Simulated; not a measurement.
# MgBH (singlet): one geometry, many settings at scale of all distances = 1.489

Aim: run MgBH (singlet) at one geometry under a spread of methods and options, and see what each costs and gives.

Program: an electronic-structure code, Gaussian basis. Level of theory: the settings change from run to run. These are calculated values, not measurements.

19 further runs of the same task are left out: 4 for a known fault of the program, 12 that didn't finish, 3 set aside as unsound or not needed. Runs told in other sessions of the task aren't counted.

## Step 1: The geometry

The geometry derives from a PBE0/def2-TZVP stationary point (not a proven minimum). All distances are scaled together.

3 atoms, charge 0, spin multiplicity 1.

Atoms are counted from 1 here; the program's logs count them from 0.

No contacts short enough for the rule that draws bonds.

## Step 2: CCSD on UHF/def2-mTZVP

Contents of in.yaml:

```yaml
crystal:
  periodic: [false, false, false]
  atoms:
    - {symbol: B, position_ang: [0.000000, -0.282710, 2.368772]}
    - {symbol: Mg, position_ang: [0.000000, 0.067258, -1.181097]}
    - {symbol: H, position_ang: [0.000000, 1.410469, 3.073375]}
basis:
  gaussian: {orbitals: def2-mTZVP}
magnetization: {spin_polarized: true, initial_magnetization: 0}
correlation: {method: ccsd, electrons: valence, diis_vectors: 4}
```

The run is started by

```bash
dft run in.yaml --threads 1 --pin off --events-out ev --progress --plain --max-ram 2393MiB
```

The program printed, cut to the lines that bear on the results:

```text
Functional definition: HF
  name "HF"
  cite "Fock, Z. Phys. 61, 126 (1930) doi:10.1007/BF01340294"
  parent pbe
[...]
356 factors; integrals over basis functions are off by at most 3.7e-4 eV
[...]
mean field -6113.66111600 eV, -224.6729020247 hartree, gradient 3.8e-6 eV, S^2 0.316571; 13 other end points of the search recorded, 0 dependent functions left out
determinant -6113.66111600 eV, -224.6729020247 hartree, with singles and doubles -6118.76904591 eV, -224.8606149864 hartree
determinant -6112.74689398 eV, -224.6393049851 hartree, with singles and doubles -6117.08184137 eV, -224.7986113634 hartree
determinant -6112.68578763 eV, -224.6370593683 hartree, with singles and doubles -6117.00245976 eV, -224.7956941429 hartree
determinant -6113.60404288 eV, -224.6708046263 hartree, with singles and doubles -6118.82773520 eV, -224.8627717781 hartree
2 core orbitals not correlated: weight in the atoms' cores, before any rotation towards them, 1.000 or more for the frozen orbitals, at most 0.000 for the correlated occupied ones
reference -6113.66111600 eV, -224.6729020247 hartree; 7, 7 occupied and 27, 27 virtual orbitals, 356 factors
second order -3.86451646 eV of doubles, -0.00000000 eV of singles
cycle   1  -5.10923020 eV  change   -1.3e-3 eV  update   1.3e-2
[...]
cycle  17  -5.16234052 eV  change    2.9e-6 eV  update   9.0e-6
Total energy: -6118.82345652 eV, -224.8626145395 hartree
```

It took 4.5 s on 1 thread of Intel Xeon at 2.60GHz, shared host.

From the report: ⟨S²⟩ of the determinant 0.317 (pure singlet: 0.00); correlation -5.1623 eV; T1 0.071; largest double amplitude 0.12.

## Step 3: CCSD/def2-SVPD

in.yaml, as its differences from that of step 2:

```diff
@@ -7,4 +7,7 @@
 basis:
-  gaussian: {orbitals: def2-mTZVP}
+  gaussian: {orbitals: def2-SVPD}
 magnetization: {spin_polarized: true, initial_magnetization: 0}
-correlation: {method: ccsd, electrons: valence, diis_vectors: 4}
+hamiltonian: {xc: {name: B3LYP}, pseudopotentials: {relativity: scalar}}
+correlation: {method: ccsd, electrons: all}
+scf: {lower_state_search: off}
+output: {forces: true}
```

Same command.

The program printed, cut to the lines that bear on the results:

```text
Functional definition: B3LYP
  name "B3LYP"
  cite "Stephens, Devlin, Chabalowski & Frisch, J. Phys. Chem. 98, 11623 (1994) doi:10.1021/j100096a001"
  cite "Becke, Phys. Rev. A 38, 3098 (1988) doi:10.1103/PhysRevA.38.3098"
  cite "Lee, Yang & Parr, Phys. Rev. B 37, 785 (1988) doi:10.1103/PhysRevB.37.785"
  cite "Vosko, Wilk & Nusair, Can. J. Phys. 58, 1200 (1980) doi:10.1139/p80-159"
[...]
435 factors; integrals over basis functions are off by at most 9.2e-4 eV
[...]
mean field -6137.04233362 eV, -225.5321459240 hartree, gradient 6.3e-6 eV, S^2 0.000000; 0 other end points of the search recorded, 0 dependent functions left out
reference -6118.43311599 eV, -224.8482697896 hartree; 9, 9 occupied and 40, 40 virtual orbitals, 435 factors
second order -2.94340985 eV of doubles, -0.23928985 eV of singles
cycle   1  -3.69105763 eV  change   -5.2e-1 eV  update   1.1e-1
[...]
cycle  19  -4.17160674 eV  change   -8.9e-8 eV  update   1.1e-7
[...]
Total energy: -6122.60472273 eV, -225.0015735097 hartree
Relativity: scalar
Atom 0 at     0.000000    -0.282710     2.368772 Å, force     0.000000     2.633428     1.070970 eV/Å
Atom 1 at     0.000000     0.067258    -1.181097 Å, force     0.000000     0.016967     0.085142 eV/Å
Atom 2 at     0.000000     1.410469     3.073375 Å, force     0.000000    -2.650395    -1.156112 eV/Å
Dipole moment:    -0.000000    -0.124973    -0.166330 e Å
Checks for a lower state left out: starts, cluster_reference, orbital_swaps, neighbouring_geometries, increment
```

Run time: 10 s. Hardware: 1 thread of Intel Xeon at 2.60GHz, shared host.

From the report: ⟨S²⟩ of the determinant 0.000 (pure singlet: 0.00); correlation -4.1716 eV; T1 0.020; largest double amplitude 0.10. The orbitals are Kohn-Sham ones, so correlation energy and T1 don't compare with those on Hartree-Fock orbitals.

## Step 4: BCCD/cc-pVDZ

Contents of in.yaml:

```yaml
crystal:
  periodic: [false, false, false]
  atoms:
    - {symbol: B, position_ang: [0.000000, -0.282710, 2.368772]}
    - {symbol: Mg, position_ang: [0.000000, 0.067258, -1.181097]}
    - {symbol: H, position_ang: [0.000000, 1.410469, 3.073375]}
basis:
  gaussian: {orbitals: cc-pVDZ}
magnetization: {spin_polarized: false}
hamiltonian: {xc: {name: PBE}}
correlation: {method: bccd, electrons: outside_noble_gas}
scf: {lower_state_search: off}
output: {forces: true}
```

The command is unchanged.

The program printed, cut to the lines that bear on the results:

```text
Functional definition: PBE
  name "PBE"
  cite "Perdew, Burke & Ernzerhof, Phys. Rev. Lett. 77, 3865 (1996) doi:10.1103/PhysRevLett.77.3865"
  parent pbe
[...]
343 factors; integrals over basis functions are off by at most 6.5e-4 eV
[...]
mean field -6126.43968984 eV, -225.1425059518 hartree, gradient 6.1e-7 eV, S^2 0.000000; 0 other end points of the search recorded, 0 dependent functions left out
6 core orbitals not correlated: weight in the atoms' cores, before any rotation towards them, 1.000 or more for the frozen orbitals, at most 0.000 for the correlated occupied ones
reference -6113.23229271 eV, -224.6571430594 hartree; 3, 3 occupied and 28, 28 virtual orbitals, 343 factors
second order -2.71491842 eV of doubles, -0.28525387 eV of singles
cycle   1  -3.51950683 eV  change   -5.3e-1 eV  update   1.1e-1
[...]
cycle  15  -4.00334418 eV  change    2.4e-6 eV  update   2.8e-6
[...]
Total energy: -6117.23563689 eV, -224.8042632443 hartree
Atom 0 at     0.000000    -0.282710     2.368772 Å, force    -0.000000     2.605464     1.078133 eV/Å
Atom 1 at     0.000000     0.067258    -1.181097 Å, force     0.000000     0.016437     0.059760 eV/Å
Atom 2 at     0.000000     1.410469     3.073375 Å, force    -0.000000    -2.621901    -1.137893 eV/Å
Dipole moment:    -0.000000    -0.124118    -0.161552 e Å
Checks for a lower state left out: starts, cluster_reference, orbital_swaps, neighbouring_geometries, increment
```

Wall time 1.6 s (1 thread of Intel Xeon at 2.60GHz, shared host).

From the report: correlation -4.0033 eV; largest double amplitude 0.14.

## Step 5: NEVPT4(SD)(4,5)/def2-mTZVP

Contents of in.yaml:

```yaml
crystal:
  periodic: [false, false, false]
  atoms:
    - {symbol: B, position_ang: [0.000000, -0.282710, 2.368772]}
    - {symbol: Mg, position_ang: [0.000000, 0.067258, -1.181097]}
    - {symbol: H, position_ang: [0.000000, 1.410469, 3.073375]}
basis:
  gaussian: {orbitals: def2-mTZVP}
correlation: {method: fic_nevpt4_sd, electrons: outside_noble_gas, active_space: {window: {electrons: 4, orbitals: 5}, states: [{multiplicity: 1, weights: [1, 0.5, 1, 0.5]}, {multiplicity: 3, weights: [1]}]}}
```

Launched as before.

The program printed, cut to the lines that bear on the results:

```text
Functional definition: HF
  name "HF"
  cite "Fock, Z. Phys. 61, 126 (1930) doi:10.1007/BF01340294"
  parent pbe
[...]
628 factors; integrals over basis functions are off by at most 2.3e-7 eV
[...]
mean field -6113.60404975 eV, -224.6708048786 hartree, gradient 1.3e-6 eV, S^2 0.000000; 2 other end points of the search recorded, 0 dependent functions left out; unrestricted orbitals would lower it
reference -6113.60404975 eV, -224.6708048786 hartree; 9, 9 occupied and 27, 27 virtual orbitals, 628 factors
state -6115.26111458 eV, -224.7317008878 hartree
state -6113.05594878 eV, -224.6506625394 hartree
state -6113.02831518 eV, -224.6496470234 hartree
state -6108.36994791 eV, -224.4784551837 hartree
state -6115.26111458 eV, -224.7317008878 hartree; corrected -6116.83785802 eV, -224.7896451407 hartree
state -6113.05594878 eV, -224.6506625394 hartree; corrected -6114.67307594 eV, -224.7100908665 hartree
state -6113.02831518 eV, -224.6496470234 hartree; corrected -6114.60841730 eV, -224.7077147054 hartree
state -6108.36994791 eV, -224.4784551837 hartree; corrected -6110.73929550 eV, -224.5655271016 hartree
state -6113.94057242 eV, -224.6831718588 hartree
state -6113.94057242 eV, -224.6831718588 hartree; corrected -6115.41977717 eV, -224.7375316306 hartree
an earlier search ended where averaged states of different weights were degenerate, so these states were given the mean of their weights and the orbitals were optimised with it; in the result, neighbours among these states lie up to 2.8e-2 eV apart
Total energy: -6114.89710072 eV, -224.7183236253 hartree
```

Wall time 3.8 s (1 thread of Intel Xeon at 2.60GHz, shared host).

From the report: 52 determinants; active occupations (of the averaged states) 1.86, 1.12, 0.59, 0.34, 0.10.

## Step 6: NEVPT4(SD)(4,6)/cc-pVDZ

Contents of in.yaml:

```yaml
crystal:
  periodic: [false, false, false]
  atoms:
    - {symbol: B, position_ang: [0.000000, -0.282710, 2.368772]}
    - {symbol: Mg, position_ang: [0.000000, 0.067258, -1.181097]}
    - {symbol: H, position_ang: [0.000000, 1.410469, 3.073375]}
basis:
  gaussian: {orbitals: cc-pVDZ}
correlation: {method: fic_nevpt4_sd, electrons: outside_noble_gas, active_space: {window: {electrons: 4, orbitals: 6}}}
accuracy: high
```

Launched as before.

The program printed, cut to the lines that bear on the results:

```text
Functional definition: HF
  name "HF"
  cite "Fock, Z. Phys. 61, 126 (1930) doi:10.1007/BF01340294"
  parent pbe
[...]
741 factors; integrals over basis functions are off by at most 3.4e-9 eV
[...]
mean field -6113.68731299 eV, -224.6738647465 hartree, gradient 1.8e-8 eV, S^2 0.000000; 5 other end points of the search recorded, 0 dependent functions left out; unrestricted orbitals would lower it
reference -6113.68731299 eV, -224.6738647465 hartree; 9, 9 occupied and 28, 28 virtual orbitals, 741 factors
state -6115.73324869 eV, -224.7490514964 hartree
state -6115.73324869 eV, -224.7490514964 hartree; corrected -6117.29850221 eV, -224.8065735023 hartree
state -6115.11073213 eV, -224.7261744347 hartree
state -6115.11073213 eV, -224.7261744347 hartree; corrected -6117.14189566 eV, -224.8008183178 hartree
state -6115.73324869 eV, -224.7490514964 hartree; corrected -6117.29850221 eV, -224.8065735023 hartree
Total energy: -6117.29850221 eV, -224.8065735023 hartree
```

Wall time 3.5 s (1 thread of Intel Xeon at 2.60GHz, shared host).

From the report: 125 determinants; active occupations 1.93, 1.85, 0.09, 0.06, 0.06, 0.01.

## Step 7: The runs in one table

Where basis and cores are those of an earlier FCI/cc-pVDZ run (-6117.4241 eV), and the records show the same count of frozen orbitals and kind of state, the miss against it is given; a blank cell means that this couldn't be shown.

```tsv
level	correlated	functions	energy (eV)	from FCI (meV)	time
CCSD on UHF/def2-mTZVP	valence	36	-6118.8235		4.5 s
CCSD/def2-SVPD (on B3LYP orbitals, relativity set)	all	49	-6122.6047		10 s
BCCD/cc-pVDZ (on PBE orbitals)	outside noble gas	37	-6117.2356	188.4	1.6 s
NEVPT4(SD)(4,5)/def2-mTZVP (mean of several states)	outside noble gas	36	-6114.8971		3.8 s
NEVPT4(SD)(4,6)/cc-pVDZ	outside noble gas	37	-6117.2985	125.6	3.5 s
```

## Step 8: Outcome

```
quantity                                                     value
    runs                                                         5
quickest                     BCCD/cc-pVDZ (on PBE orbitals), 1.6 s
 slowest  CCSD/def2-SVPD (on B3LYP orbitals, relativity set), 10 s
```

In words: Total energies in different bases, with other cores or another treatment of relativity can't be set against each other. CCSD/def2-SVPD (on B3LYP orbitals, relativity set) took 6 times as long as BCCD/cc-pVDZ (on PBE orbitals); the jobs differ in more than the method. Among the correlated runs with a miss given, it spans +126 to +188 meV. Cores frozen from Kohn-Sham orbitals shift the total energy.
